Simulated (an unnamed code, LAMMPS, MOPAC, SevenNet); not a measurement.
Ladder of methods for the elastic constant C44 of rutile SnO2

Reference value: 103 GPa (measured, temperature not stated, not corrected to a static lattice; as tabulated in Oses et al. (2018), arXiv:1811.08464).

```csv
level (code),value (GPa),cell (Å³/atom)
"ionic model lewis1985b (shell model, LAMMPS)",105,12.30
PM6 semi-empirical Hartree-Fock (MOPAC),118,14.14
SevenNet-l3i5,81.3,12.61
LDA (unnamed code),___,11.86
PBE (unnamed code),84.6,12.58
PBE+SOC (unnamed code),84.6,12.57
PBEsol (unnamed code),89.4,12.18
PBEsol+SOC (unnamed code),89.3,12.17
r²SCAN (unnamed code),99.5,12.09
r²SCAN+SOC (unnamed code),99.4,12.08
HSE06 (unnamed code),101,12.02
PBE0 (unnamed code),102,12.01
```

Some entries are withheld; supply them.


- LDA (unnamed code), value (GPa): 94.4

Differences against the reference: ionic model lewis1985b +1.9 %, PM6 semi-empirical Hartree-Fock (MOPAC) +14.6 %, SevenNet-l3i5 -21 %, LDA -8.3 %, PBE -17.9 %, PBE+SOC -17.9 %, PBEsol -13.2 %, PBEsol+SOC -13.3 %, r²SCAN -3.4 %, r²SCAN+SOC -3.5 %, HSE06 -1.9 %, PBE0 -1.0 %.

The reference's temperature isn't stated, so close values are not ranked against it.

The reference isn't brought to a static lattice, while the calculations are for one, so the differences are not the levels' errors alone. A static lattice is as a rule stiffer than a warm one, by over a tenth in soft solids.  PM6 semi-empirical Hartree-Fock (MOPAC): the method was fitted mainly to molecules. PM6 semi-empirical Hartree-Fock (MOPAC): the run uses a supercell at the zone centre in place of a k mesh. Each level is taken at its own relaxed cell. Cutoffs differ between the levels. The unnamed code's density-functional and Hartree–Fock values are scalar-relativistic unless marked +SOC, with PAW data made under PBE.

Empirical potentials (ionic model lewis1985b) are fitted to chosen data: where that held the value shown, agreement is built in, and what lay outside the fit can be far off. Machine-learned potentials (SevenNet-l3i5) are trained on DFT data: a solid inside that data is no test of them.

Differences are worked out from the printed values.
